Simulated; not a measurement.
SnSe2 (CdI2 type): measured values beside static-lattice DFT from the program (plane waves, PAW), each functional on its own relaxed cell.

Basis and source of the measured values:
- c: temperature not stated; as given in Joseph M. Gonzalez, Ivan I. Oleynik, Physical review. B. (2016), arXiv:1609.04381
- gap: indirect; temperature not stated; as given in Joseph M. Gonzalez, Ivan I. Oleynik, Physical review. B. (2016), arXiv:1609.04381
- ΔH_f: room temperature; 298 K; as given in Yubo Zhang, Daniil A. Kitchaev, Julia Yang et al., npj Computational Materials (2018), doi:10.1038/s41524-018-0065-z

```
quantity        measured  PBE  r²SCAN
--------------  --------  ---  ------
c (Å)              6.140    ?   6.527
gap (eV)            0.98    ?    1.00
ΔH_f (eV/atom)     -0.43    ?   -0.43
```

Some entries are withheld; supply them.


- c (Å), PBE: 7.009
- gap (eV), PBE: 0.69
- ΔH_f (eV/atom), PBE: -0.34

Where the basis is not the static lattice, differences also hold thermal and zero-point effects, which the calculations leave out.

Relaxed far from the usual cell of the phase: SnSe2, CdI2 type with PBE. Weakly bound layers, chains or molecules computed without a dispersion correction, so cells and soft constants are ill determined: SnSe2, CdI2 type with PBE; SnSe2, CdI2 type with r²SCAN. All cells were relaxed under the symmetry of their starts (and spin orders); stability against distortions was not tested throughout. Scalar-relativistic: spin–orbit coupling is off unless named, which matters more the heavier the elements.

Potentials: the earlier of the program's two PAW sets. The files were generated under PBE; for other functionals the program regenerates the frozen cores, and for LDA and PBEsol the local potential too.

The program is a plane-wave DFT code.

Formation energies count from the lowest solids of the elements computed at the same level, not from gases.
